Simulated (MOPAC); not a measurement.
Job for MOPAC: AM1 on Si2, 2S+1 = 3, a spin state set in the input, which need not be the lowest, a point of a bond scan (R = 2.469 Å).

```
AM1 1SCF PRECISE CHARGE=0 UHF MS=1 THREADS=1
Si2

Si     0.00000000 1     0.00000000 1     0.00000000 1
Si     0.00000000 1     0.00000000 1     2.46870900 1
```

The log:

```
*******************************************************************************
 **                                                                           **
 **                              MOPAC v23.2.5                                **
 **                                                                           **
 *******************************************************************************
 ** MOPAC's Digital Object Identifier: https://doi.org/10.5281/zenodo.6511958 **
 **                                                                           **
 ** Please cite the open-source release paper for use of this MOPAC version:  **
 ** J. E. Moussa and J. J. P. Stewart (2026)                                  **
 ** MOPAC: An open-source semiempirical molecular orbital program             **
 ** J. Open Source Softw., 11(119), 8025, https://doi.org/10.21105/joss.08025 **
 *******************************************************************************

                              AM1 CALCULATION RESULTS

 *******************************************************************************
 *  AM1        - The AM1 Hamiltonian to be used
 *  UHF        - UNRESTRICTED HARTREE-FOCK CALCULATION
 *
 *
 *
 *                 CHARGE ON SYSTEM = 0
 *
 *
 *
 *  MS=        - IN MECI, MAGNETIC COMPONENT OF SPIN =  1.0
 *  PRECISE    - TIGHTER CRITERIA TO BE USED
 *  1SCF       - DO 1 SCF AND THEN STOP
 *  THREADS=1  - MULTI-THREADING NOT USED
 *  T=         - A TIME OF 172800.0 SECONDS REQUESTED
 *  DUMP=N     - RESTART FILE WRITTEN EVERY 7200.0 SECONDS REQUESTED
 *******************************************************************************
AM1 1SCF PRECISE CHARGE=0 UHF MS=1 THREADS=1
 Si2

   ATOM   CHEMICAL          X               Y               Z
  NUMBER   SYMBOL      (ANGSTROMS)     (ANGSTROMS)     (ANGSTROMS)

     1      Si          0.00000000  *   0.00000000  *   0.00000000  *
     2      Si          0.00000000  *   0.00000000  *   2.46870900  *



          CARTESIAN COORDINATES

    NO.       ATOM           X           Y           Z

     1        Si          0.0000      0.0000      0.0000
     2        Si          0.0000      0.0000      2.4687

 Si: (AM1): M.J.S.DEWAR, C. JIE, ORGANOMETALLICS, 6, 1486-1490 (1987).

           Empirical Formula: Si2  =     2 atoms



      MOLECULAR POINT GROUP   :   D*h


          UHF CALCULATION, NO. OF ALPHA ELECTRONS =    5
                           NO. OF BETA  ELECTRONS =    3

 -------------------------------------------------------------------------------
 AM1 1SCF PRECISE CHARGE=0 UHF MS=1 THREADS=1
 Si2



     1SCF WAS SPECIFIED, SO BFGS WAS NOT USED
     SCF FIELD WAS ACHIEVED


                              AM1 CALCULATION
                                                       MOPAC v23.2.5 Linux




          FINAL HEAT OF FORMATION =        137.75788 KCAL/MOL =     576.37895 KJ/MOL


          COSMO AREA              =        113.48 SQUARE ANGSTROMS
          COSMO VOLUME            =        106.08 CUBIC ANGSTROMS

          IONIZATION POTENTIAL    =          7.707568 EV
          ALPHA SOMO LUMO (EV)    =         -7.708 -1.044
          BETA  SOMO LUMO (EV)    =         -7.811 -1.845
          NO. OF ALPHA ELECTRONS  =          5
          NO. OF BETA  ELECTRONS  =          3
          MOLECULAR WEIGHT        =         56.1710         POINT GROUP:  D*h

          MOLECULAR DIMENSIONS (Angstroms)

            Atom       Atom       Distance
           Si     2   Si     1     2.46871
           Si     2   Si     1     0.00000
           Si     1   Si     2     0.00000


          SCF CALCULATIONS        =          1





   ATOM   CHEMICAL          X               Y               Z
  NUMBER   SYMBOL      (ANGSTROMS)     (ANGSTROMS)     (ANGSTROMS)

     1      Si          0.00000000  *   0.00000000  *   0.00000000  *
     2      Si          0.00000000  *   0.00000000  *   2.46870900  *

                             CARTESIAN COORDINATES

   1   Si        0.000000000     0.000000000     0.000000000
   2   Si        0.000000000     0.000000000     2.468709000


           Empirical Formula: Si2  =     2 atoms



      MOLECULAR POINT GROUP   :   D*h


          ALPHA EIGENVALUES
 -12.71541 -10.57813  -9.51038  -9.43431  -7.70757  -1.04365  -0.30684  -0.16585


           BETA EIGENVALUES
 -11.47379  -8.37171  -7.81130  -1.84451  -0.42744  -0.28212  -0.08556   1.06523


              NET ATOMIC CHARGES AND DIPOLE CONTRIBUTIONS

  ATOM NO.   TYPE          CHARGE      No. of ELECS.   s-Pop       p-Pop
    1         Si           0.246405        3.7536     1.85658     1.89702
    2         Si          -0.246405        4.2464     1.10305     3.14335
 DIPOLE           X         Y         Z       TOTAL
 POINT-CHG.     0.000     0.000    -2.922     2.922
 HYBRID        -0.000     0.000     2.980     2.980
 SUM           -0.000     0.000     0.059     0.059


          ATOMIC ORBITAL ELECTRON POPULATIONS

     Atom    s        px        py        pz
    1 Si   1.85658   0.97160   0.01881   0.90660
    2 Si   1.10305   1.02840   0.98119   1.13377


                    (SZ)    =    1.000000
                    (S**2)  =    3.107341


          ATOMIC ORBITAL SPIN POPULATIONS

    Atom   Total    s     px     py     pz
         Atomic
    1 Si -1.3564 -0.008 -0.944  0.019 -0.423
    2 Si  3.3564  0.792  0.944  0.981  0.639

 **********************
 *                    *
 * JOB ENDED NORMALLY *
 *                    *
 **********************




 == MOPAC DONE ==
```

The run finished. Its determinant has ⟨S²⟩ = 3.11, a mixture of spin states.

Cost: about 0.020 core-seconds (a rough figure).
